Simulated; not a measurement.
# Computed properties of BN

BN (zinc blende, space group No. 216), a = b = c = 3.6241 Å, α = β = γ = 90.00°; the cell used has 2 atoms.

Space group F-43m (No. 216), zinc blende; conventional cell a = b = c = 3.624 Å, α = β = γ = 90.00°.

Method: PBE (plane waves, PAW). The cell and atoms are relaxed at this level. Other levels are named where they apply.

### Cell and energy

```yaml
volume_per_atom: 5.95 Å³
density: 3.46 g/cm³
Formation energy from the elements (no fitted shifts): -113 kJ/mol-atom
```

### Electronic structure

```yaml
band_gap: 4.46 eV (indirect)
valence_band_maximum: at Γ
conduction_band_minimum: at X (3 equivalent valleys)
smallest_direct_gap_on_the_standard_path: 8.79 eV
electron_effective_mass: 0.30, 0.30, 0.91 mₑ (principal values)
Hole effective mass, band 1 of 3 at the edge: 0.53 along [100], 4.0 along [110], 1.3 along [111] (mₑ)
Hole effective mass, band 2 of 3 at the edge: 0.53 along [100], 0.53 along [110], 1.3 along [111] (mₑ)
Hole effective mass, band 3 of 3 at the edge: 0.50 along [100], 0.28 along [110], 0.24 along [111] (mₑ)
```

### Mechanics

```yaml
Bulk modulus (Birch–Murnaghan fit): 3710 kbar
Pressure derivative B′: 3.7
```

Measured values beside these (the calculation is for a static lattice, so differences also hold thermal and zero-point effects unless the basis says static lattice):

| quantity | measured | PBE | basis and source |
|---|---|---|---|
| gap (eV) | 6.20 | 4.46 | room temperature; 300 K; as given in arXiv:1206.3780 |
| a (Å) | 3.593 | 3.624 | static lattice; 0 K; corrected for zero-point motion; as given in Tamar Goldzak, Xiao Wang, Hong-Zhou Ye et al., The Journal of Chemical Physics (2022), arXiv:2208.04865 |
| B₀ (GPa) | 410 | 371 | static lattice; 0 K; 0 K value with the zero-point phonon effect removed; as given in Daniel Mejia-Rodriguez, S. B. Trickey, Physical review. B. (2018), arXiv:1807.09216 |

The cell was relaxed with PBE under the symmetry of its start. The references are the lowest solids computed at this level, not always the standard phases (solids in place of the gases).

Potentials: the earlier of the program's two PAW sets.
